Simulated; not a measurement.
Fluorite BaF₂: properties by level of theory

Reference values: band gap 10.5 eV (measured, temperature not stated, no zero-point or thermal correction; as tabulated in Aguado et al. (1999), arXiv:cond-mat/9901145).

```csv
level (code),lattice parameter a (Å),band gap (eV)
LDA,6.045,6.45
PBE-D4,6.211,6.80
r²SCAN+SOC,6.194,7.39
r²SCAN+rVV10,6.162,7.30
HSE06-D3(BJ),6.149,8.87
PBE0,6.205,9.52
```

Computed values are for a static lattice. Spin–orbit coupling is included only where a level's name says +SOC; with heavier elements it mostly lowers gaps and can invert bands.  Lattice parameters are each level's own equilibrium values. Band gaps are at the measured cell, except: PBE-D4 at the level's own equilibrium cell; r²SCAN+rVV10 at the level's own equilibrium cell; HSE06-D3(BJ) at the level's own relaxed cell. Cutoffs and k meshes differ between the levels. The program's density-functional and Hartree–Fock values are scalar-relativistic unless marked +SOC, with PAW data made under PBE.

The program's density-functional and Hartree–Fock values are scalar-relativistic unless marked +SOC, with PAW data made under PBE.

The computed numbers hold no vibrational or temperature effects.

The program is a first-principles code.
